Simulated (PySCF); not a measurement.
# P2: bond curves at several levels of theory

What are the lowest state that PBE0 finds, the bond length, vibrational wavenumber and bond energy of P2, and how much do these hang on the method?

Method: P def2-SVPD, no relativity; program: PySCF 2.14.0.

### 1 Input

A driver script around PySCF takes these settings:

* atoms: P, P
* charge: 0
* basis: P def2-SVPD
* Hamiltonian: no relativity
* basis functions: 48
* electrons treated: 30
* masses in u: 30.9738, 30.9738
* levels: PBE0, PBE, r²SCAN, B2PLYP, MN15, r²SCAN0, HF, MP2, SCS-MP2, CCSD, CCSD(T)
* grid: 80 radial by 434 angular points
* occupations: held fixed by the projection of orbital angular momentum
* dissociation limit: P + P, each in its ground configuration
* starting distance in angstrom: 2.130
* values of 2S to try: 0, 2, 4

Command:

```console
OMP_NUM_THREADS=1 python dia.py task.json out
```

After this run come: PBE0 along the bond; Excited determinants; PBE (GGA); r²SCAN (meta-GGA); B2PLYP; MN15 (hybrid meta-GGA); r²SCAN0 (hybrid meta-GGA); RHF (mean field); Adding correlation.

What does the calculation give? Wanted: for each run, Re; ωe; De.

As calculated:

Lowest PBE0 solution found, without spin–orbit coupling: ¹Σg⁺ (singlet), closed shell. State 2 has its PBE0 minimum 2.30 eV higher. State 3 has its PBE0 minimum 3.35 eV higher. The other levels ran on the lowest alone.

```
      level  Re (Å)  ωe (cm⁻¹)  De (eV)
        RHF   1.859        918     1.50
    RHF-MP2   1.934        724     4.24
RHF-SCS-MP2   1.929        738     4.25
   RHF-CCSD   1.909        802     3.72
RHF-CCSD(T)   1.925        765     4.08
        PBE   1.916        782     5.21
     r²SCAN   1.902        811     4.75
       PBE0   1.892        831     4.73
    r²SCAN0   1.885        847     4.38
       MN15   1.868        864     5.04
     B2PLYP   1.914        770     4.77
   measured  1.8934     780.77      n/a
```

De is counted to P + P in their ground configurations.

Measured values: Huber and Herzberg, Constants of Diatomic Molecules, 1979.

Differences from the measured constants:

```
      level  Re (mÅ)  ωe (%)
        RHF      -34   +17.6
    RHF-MP2      +41    -7.3
RHF-SCS-MP2      +36    -5.4
   RHF-CCSD      +16    +2.7
RHF-CCSD(T)      +32    -2.0
        PBE      +23    +0.1
     r²SCAN       +9    +3.8
       PBE0       -1    +6.4
    r²SCAN0       -8    +8.5
       MN15      -25   +10.7
     B2PLYP      +20    -1.4
```

**Reading.** Judged by the measured constants: best bond length PBE0 (-1 mÅ), worst RHF-MP2 (+41 mÅ); best wavenumber PBE (+0.1 %), worst RHF (+17.6 %). Hartree–Fock falls on the short and stiff side, its usual fault. In a basis this small the correlated methods are far from their limit, so the ranking is that of method and basis together. Of the levels with a De here, RHF gives the least (1.50 eV) and PBE the most (5.21 eV). Between 2.23 and 2.39 Å the unrestricted PBE0 solution breaks spin symmetry (⟨S²⟩ = 1.21 at the latter), the first sign of the atoms' own spins.

Correlated steps freeze 10 core orbitals. B2PLYP dipoles, levels and charges come from its SCF part alone.

**Sources of the measured values.**

Huber and Herzberg, Constants of Diatomic Molecules, 1979 reports, for the gas: bond length Re 1.8934 Å; harmonic wavenumber ωe 780.77 cm⁻¹.
